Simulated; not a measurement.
# AlNH (quartet): one geometry, many settings at distance N2–H3 = 0.804 Å

What do other methods and options give for AlNH (quartet) at this geometry, and how long do they take?

Method: the settings change from run to run; program: unnamed code, Gaussian basis.

20 further runs of the same task are left out: 6 for a known fault of the program, 12 that didn't finish, 2 set aside as unsound or not needed.

## 1. What is computed

The geometry derives from a PBE0/def2-TZVP stationary point (not a proven minimum). One bond is set to the value named and the two fragments are kept rigid.

3 atoms, charge 0, spin multiplicity 4.

Atoms are counted from 1 here; the program's logs count them from 0.

Bond lengths: Al1–N2 1.909 Å, N2–H3 0.804 Å. Angles: Al1–N2–H3 108.4°.

Geometry (Å):

```xyz
3
AlHN
Al    0.0000   -0.0368    0.6878
N     0.0000    0.1159   -1.2150
H     0.0000   -0.6243   -1.5287
```

## 2. MP2 on UHF/def2-mTZVP

The input, in.yaml:

```yaml
crystal:
  periodic: [false, false, false]
  atoms:
    - {symbol: Al, position_ang: [0.000000, -0.036849, 0.687844]}
    - {symbol: N, position_ang: [0.000000, 0.115912, -1.215005]}
    - {symbol: H, position_ang: [0.000000, -0.624345, -1.528749]}
basis:
  gaussian: {orbitals: def2-mTZVP, fitting: {mean_field: def2-universal-jkfit}}
magnetization: {spin_polarized: true, initial_magnetization: 3}
correlation: {method: mp2, electrons: valence}
scf: {lower_state_search: off}
```

On the command line:

```bash
> dft run in.yaml --threads 1 --pin off --events-out ev --progress --plain --max-ram 2393MiB
```

Standard output:

```text
Functional definition: HF
  name "HF"
  cite "Fock, Z. Phys. 61, 126 (1930) doi:10.1007/BF01340294"
  parent pbe
  exchange = exact_x
  correlation = 0
these checks for a lower state are left out or cut short: stability, starts, cluster_reference, orbital_swaps, neighbouring_geometries, increment
223 factors; integrals over basis functions are off by at most 4.0e-1 eV
mean field evaluation 1: about -8074.4467 eV, gradient 1.6e1 eV
mean field evaluation 2: about -8075.6607 eV, gradient 7.2e0 eV
mean field evaluation 4: about -8076.0385 eV, gradient 8.0e-1 eV
mean field evaluation 8: about -8076.0882 eV, gradient 5.1e-3 eV
mean field -8076.08819809 eV, -296.7907671105 hartree, gradient 2.4e-6 eV, S^2 3.771876; 0 other end points of the search recorded, 0 dependent functions left out
6 core orbitals not correlated: weight in the atoms' cores, before any rotation towards them, 1.000 or more for the frozen orbitals, at most 0.000 for the correlated occupied ones
reference -8076.08819809 eV, -296.7907671105 hartree; 6, 3 occupied and 32, 35 virtual orbitals, 223 factors
second order -4.25559277 eV of doubles, -0.00000000 eV of singles
Total energy: -8080.34379086 eV, -296.9471572602 hartree
Checks for a lower state left out: stability, starts, cluster_reference, orbital_swaps, neighbouring_geometries, increment
```

Wall time 0.12 s (1 thread of Arm Neoverse V2, shared host).

From the report: ⟨S²⟩ of the determinant 3.772 (pure quartet: 3.75).

## 3. MRCISD+Q(5,4)/STO-3G

The input, in.yaml:

```yaml
crystal:
  periodic: [false, false, false]
  atoms:
    - {symbol: Al, position_ang: [0.000000, -0.036849, 0.687844]}
    - {symbol: N, position_ang: [0.000000, 0.115912, -1.215005]}
    - {symbol: H, position_ang: [0.000000, -0.624345, -1.528749]}
basis:
  gaussian: {orbitals: STO-3G}
magnetization: {spin_polarized: false, initial_magnetization: 3}
correlation: {method: fic_mrcisd_q, electrons: outside_noble_gas, active_space: {window: {electrons: 5, orbitals: 4}, states: [{multiplicity: 4, weights: [0.5, 0.5, 1]}]}}
```

The command is unchanged.

Standard output:

```text
Functional definition: HF
  name "HF"
  cite "Fock, Z. Phys. 61, 126 (1930) doi:10.1007/BF01340294"
  parent pbe
  exchange = exact_x
  correlation = 0
242 factors; integrals over basis functions are off by at most 2.6e-8 eV
mean field evaluation 1: about -7973.3256 eV, gradient 6.9e0 eV
mean field evaluation 2: about -7973.3526 eV, gradient 6.9e0 eV
mean field evaluation 4: about -7973.7325 eV, gradient 1.5e0 eV
mean field evaluation 8: about -7973.8343 eV, gradient 6.5e-4 eV
mean field evaluation 16: about -7973.7735 eV, gradient 7.7e-3 eV
mean field evaluation 32: about -7973.8043 eV, gradient 5.0e-1 eV
mean field -7973.83391774 eV, -293.0329916182 hartree, gradient 2.7e-6 eV, S^2 3.750000; 8 other end points of the search recorded, 0 dependent functions left out
reference -7973.83391774 eV, -293.0329916182 hartree; 12, 9 occupied and 3, 6 virtual orbitals, 242 factors
state -7973.51628102 eV, -293.0213186840 hartree
state -7971.79712225 eV, -292.9581407645 hartree
state -7969.48699816 eV, -292.8732452700 hartree
contracted CI cycle   1: correlation 0.00000000 eV, 0.0000000000 hartree, residual 7.77e0 eV
contracted CI cycle   2: correlation -1.51231907 eV, -0.0555767007 hartree, residual 1.68e0 eV
contracted CI cycle   3: correlation -1.59572373 eV, -0.0586417654 hartree, residual 4.69e-1 eV
contracted CI cycle   4: correlation -1.60202362 eV, -0.0588732820 hartree, residual 1.23e-1 eV
contracted CI cycle   5: correlation -1.60248188 eV, -0.0588901229 hartree, residual 3.47e-2 eV
contracted CI cycle   6: correlation -1.60253204 eV, -0.0588919662 hartree, residual 1.56e-2 eV
contracted CI cycle   7: correlation -1.60254291 eV, -0.0588923658 hartree, residual 6.85e-3 eV
contracted CI cycle   8: correlation -1.60254492 eV, -0.0588924397 hartree, residual 3.19e-3 eV
contracted CI cycle   9: correlation -1.60254540 eV, -0.0588924573 hartree, residual 1.38e-3 eV
state -7973.51628102 eV, -293.0213186840 hartree; corrected -7975.21579678 eV, -293.0837747362 hartree
contracted CI cycle   1: correlation 0.00000000 eV, 0.0000000000 hartree, residual 7.51e0 eV
contracted CI cycle   2: correlation -1.63760207 eV, -0.0601807661 hartree, residual 1.56e0 eV
contracted CI cycle   3: correlation -1.73709217 eV, -0.0638369599 hartree, residual 5.38e-1 eV
contracted CI cycle   4: correlation -1.75034346 eV, -0.0643239358 hartree, residual 2.91e-1 eV
contracted CI cycle   5: correlation -1.75857102 eV, -0.0646262930 hartree, residual 3.04e-1 eV
contracted CI cycle   6: correlation -1.78532100 eV, -0.0656093368 hartree, residual 8.09e-1 eV
contracted CI cycle   7: correlation -1.63401611 eV, -0.0600489846 hartree, residual 1.12e0 eV
contracted CI cycle   8: correlation -1.66447058 eV, -0.0611681657 hartree, residual 3.02e-1 eV
contracted CI cycle   9: correlation -1.66782036 eV, -0.0612912678 hartree, residual 1.13e-1 eV
contracted CI cycle  10: correlation -1.66841730 eV, -0.0613132048 hartree, residual 5.66e-2 eV
contracted CI cycle  11: correlation -1.66857672 eV, -0.0613190636 hartree, residual 3.41e-2 eV
contracted CI cycle  12: correlation -1.66864720 eV, -0.0613216534 hartree, residual 3.07e-2 eV
contracted CI cycle  13: correlation -1.66902338 eV, -0.0613354778 hartree, residual 1.46e-1 eV
contracted CI cycle  14: correlation -1.66825408 eV, -0.0613072065 hartree, residual 5.73e-2 eV
contracted CI cycle  15: correlation -1.66837033 eV, -0.0613114788 hartree, residual 1.68e-2 eV
contracted CI cycle  16: correlation -1.66838249 eV, -0.0613119255 hartree, residual 7.49e-3 eV
contracted CI cycle  17: correlation -1.66838497 eV, -0.0613120167 hartree, residual 3.21e-3 eV
contracted CI cycle  18: correlation -1.66838541 eV, -0.0613120328 hartree, residual 1.28e-3 eV
contracted CI cycle  19: correlation -1.66838550 eV, -0.0613120364 hartree, residual 1.13e-3 eV
contracted CI cycle  20: correlation -1.66838583 eV, -0.0613120484 hartree, residual 3.74e-3 eV
contracted CI cycle  21: correlation -1.66838496 eV, -0.0613120165 hartree, residual 2.40e-3 eV
contracted CI cycle  22: correlation -1.66838510 eV, -0.0613120216 hartree, residual 6.41e-4 eV
contracted CI cycle  23: correlation -1.66838512 eV, -0.0613120222 hartree, residual 2.14e-4 eV
contracted CI cycle  24: correlation -1.66838512 eV, -0.0613120222 hartree, residual 8.28e-5 eV
contracted CI cycle  25: correlation -1.66838512 eV, -0.0613120222 hartree, residual 4.81e-5 eV
contracted CI cycle  26: correlation -1.66838512 eV, -0.0613120222 hartree, residual 4.92e-5 eV
contracted CI cycle  27: correlation -1.66838512 eV, -0.0613120223 hartree, residual 1.52e-4 eV
contracted CI cycle  28: correlation -1.66838512 eV, -0.0613120222 hartree, residual 1.28e-4 eV
contracted CI cycle  29: correlation -1.66838512 eV, -0.0613120222 hartree, residual 3.57e-5 eV
contracted CI cycle  30: correlation -1.66838512 eV, -0.0613120222 hartree, residual 1.23e-5 eV
contracted CI cycle  31: correlation -1.66838512 eV, -0.0613120222 hartree, residual 4.37e-6 eV
state -7971.79712225 eV, -292.9581407645 hartree; corrected -7974.43057382 eV, -293.0549183246 hartree
contracted CI cycle   1: correlation 0.00000000 eV, 0.0000000000 hartree, residual 8.08e0 eV
contracted CI cycle   2: correlation -1.54739807 eV, -0.0568658301 hartree, residual 2.62e0 eV
contracted CI cycle   3: correlation -1.76049329 eV, -0.0646969350 hartree, residual 9.21e-1 eV
contracted CI cycle   4: correlation -1.78742387 eV, -0.0656866155 hartree, residual 3.07e-1 eV
contracted CI cycle   5: correlation -1.79131876 eV, -0.0658297502 hartree, residual 1.40e-1 eV
contracted CI cycle   6: correlation -1.79259284 eV, -0.0658765717 hartree, residual 1.04e-1 eV
contracted CI cycle   7: correlation -1.79350862 eV, -0.0659102262 hartree, residual 1.22e-1 eV
contracted CI cycle   8: correlation -1.79678143 eV, -0.0660304996 hartree, residual 3.39e-1 eV
contracted CI cycle   9: correlation -1.78405437 eV, -0.0655627888 hartree, residual 4.46e-1 eV
contracted CI cycle  10: correlation -1.78805211 eV, -0.0657097030 hartree, residual 8.95e-2 eV
contracted CI cycle  11: correlation -1.78830955 eV, -0.0657191639 hartree, residual 2.80e-2 eV
contracted CI cycle  12: correlation -1.78834519 eV, -0.0657204736 hartree, residual 1.67e-2 eV
contracted CI cycle  13: correlation -1.78835644 eV, -0.0657208868 hartree, residual 8.43e-3 eV
contracted CI cycle  14: correlation -1.78835886 eV, -0.0657209758 hartree, residual 2.82e-3 eV
contracted CI cycle  15: correlation -1.78835927 eV, -0.0657209908 hartree, residual 1.70e-3 eV
contracted CI cycle  16: correlation -1.78835949 eV, -0.0657209989 hartree, residual 1.85e-3 eV
contracted CI cycle  17: correlation -1.78836012 eV, -0.0657210222 hartree, residual 4.32e-3 eV
contracted CI cycle  18: correlation -1.78835618 eV, -0.0657208775 hartree, residual 1.08e-2 eV
contracted CI cycle  19: correlation -1.78835809 eV, -0.0657209476 hartree, residual 2.13e-3 eV
contracted CI cycle  20: correlation -1.78835821 eV, -0.0657209520 hartree, residual 5.94e-4 eV
contracted CI cycle  21: correlation -1.78835822 eV, -0.0657209524 hartree, residual 2.09e-4 eV
contracted CI cycle  22: correlation -1.78835822 eV, -0.0657209524 hartree, residual 1.02e-4 eV
state -7969.48699816 eV, -292.8732452700 hartree; corrected -7971.44902913 eV, -292.9453485782 hartree
Total energy: -7973.13610721 eV, -293.0073475543 hartree
```

It took 0.51 s on 1 thread of Arm Neoverse V2, shared host.


## 4. BCCD(T)/6-31G*

The input, in.yaml:

```yaml
crystal:
  periodic: [false, false, false]
  atoms:
    - {symbol: Al, position_ang: [0.000000, -0.036849, 0.687844]}
    - {symbol: N, position_ang: [0.000000, 0.115912, -1.215005]}
    - {symbol: H, position_ang: [0.000000, -0.624345, -1.528749]}
basis:
  gaussian: {orbitals: "6-31G*"}
magnetization: {spin_polarized: true, initial_magnetization: 3}
hamiltonian: {xc: {name: B3LYP}}
correlation: {method: bccd_t, electrons: outside_noble_gas, diis_vectors: 1}
```

Same command.

Standard output:

```text
Functional definition: B3LYP
  name "B3LYP"
  cite "Stephens, Devlin, Chabalowski & Frisch, J. Phys. Chem. 98, 11623 (1994) doi:10.1021/j100096a001"
  cite "Becke, Phys. Rev. A 38, 3098 (1988) doi:10.1103/PhysRevA.38.3098"
  cite "Lee, Yang & Parr, Phys. Rev. B 37, 785 (1988) doi:10.1103/PhysRevB.37.785"
  cite "Vosko, Wilk & Nusair, Can. J. Phys. 58, 1200 (1980) doi:10.1139/p80-159"
  parameter a0 = 0.2
  parameter ax = 0.72
  parameter ac = 0.81
  exchange = (1 - a0 - ax)*slater_x + ax*b88_x + a0*exact_x
  correlation = (1 - ac)*vwn_rpa_c + ac*lyp_c
333 factors; integrals over basis functions are off by at most 1.0e-3 eV
mean field evaluation 1: about -8092.1816 eV, gradient 3.1e1 eV
mean field evaluation 2: about -8092.2654 eV, gradient 3.0e1 eV
mean field evaluation 4: about -8096.3163 eV, gradient 6.0e0 eV
mean field evaluation 8: about -8096.6915 eV, gradient 1.6e-1 eV
mean field evaluation 16: about -8096.6918 eV, gradient 2.3e-5 eV
mean field evaluation 32: about -8096.6343 eV, gradient 4.4e-1 eV
mean field evaluation 64: about -8096.5677 eV, gradient 2.2e-6 eV
mean field evaluation 96: about -8095.7663 eV, gradient 9.9e0 eV
mean field -8096.69177732 eV, -297.5479346816 hartree, gradient 2.2e-6 eV, S^2 3.756342; 9 other end points of the search recorded, 0 dependent functions left out
6 core orbitals not correlated: weight in the atoms' cores, before any rotation towards them, 1.000 or more for the frozen orbitals, at most 0.000 for the correlated occupied ones
reference -8074.68944113 eV, -296.7393637405 hartree; 6, 3 occupied and 24, 27 virtual orbitals, 333 factors
second order -4.34714872 eV of doubles, -0.19788828 eV of singles
cycle   1  -4.77006324 eV  change   -2.3e-1 eV  update   6.1e-2
cycle   2  -4.88612667 eV  change   -1.2e-1 eV  update   2.5e-2
cycle   3  -4.91317334 eV  change   -2.7e-2 eV  update   1.2e-2
cycle   4  -4.93120533 eV  change   -1.8e-2 eV  update   8.0e-3
cycle   5  -4.93569671 eV  change   -4.5e-3 eV  update   5.2e-3
cycle   6  -4.93817875 eV  change   -2.5e-3 eV  update   3.9e-3
cycle   7  -4.93722521 eV  change    9.5e-4 eV  update   2.7e-3
cycle   8  -4.93814006 eV  change   -9.1e-4 eV  update   2.3e-3
cycle   9  -4.93730739 eV  change    8.3e-4 eV  update   1.6e-3
cycle  10  -4.93783405 eV  change   -5.3e-4 eV  update   1.3e-3
cycle  11  -4.93719367 eV  change    6.4e-4 eV  update   8.7e-4
cycle  12  -4.93743829 eV  change   -2.4e-4 eV  update   7.6e-4
cycle  13  -4.93711291 eV  change    3.3e-4 eV  update   5.5e-4
cycle  14  -4.93724204 eV  change   -1.3e-4 eV  update   4.7e-4
cycle  15  -4.93698773 eV  change    2.5e-4 eV  update   3.0e-4
cycle  16  -4.93707998 eV  change   -9.2e-5 eV  update   2.5e-4
cycle  17  -4.93696717 eV  change    1.1e-4 eV  update   1.8e-4
cycle  18  -4.93700627 eV  change   -3.9e-5 eV  update   1.6e-4
cycle  19  -4.93692125 eV  change    8.5e-5 eV  update   1.1e-4
cycle  20  -4.93695248 eV  change   -3.1e-5 eV  update   8.9e-5
cycle  21  -4.93690812 eV  change    4.4e-5 eV  update   5.9e-5
cycle  22  -4.93692284 eV  change   -1.5e-5 eV  update   5.2e-5
cycle  23  -4.93689732 eV  change    2.6e-5 eV  update   3.7e-5
cycle  24  -4.93690640 eV  change   -9.1e-6 eV  update   3.2e-5
cycle  25  -4.93688900 eV  change    1.7e-5 eV  update   2.0e-5
cycle  26  -4.93689489 eV  change   -5.9e-6 eV  update   1.7e-5
cycle  27  -4.93688698 eV  change    7.9e-6 eV  update   1.3e-5
cycle  28  -4.93688970 eV  change   -2.7e-6 eV  update   1.1e-5
perturbative correction -0.12658434 eV, -0.0046518887 hartree
Total energy: -8079.75291517 eV, -296.9254429793 hartree
```

Wall time 4.3 s (1 thread of Arm Neoverse V2, shared host).

From the report: ⟨S²⟩ of the determinant 3.756 (pure quartet: 3.75); correlation -5.0635 eV; largest double amplitude 0.04.

(Part 1 of 2 ends here.)
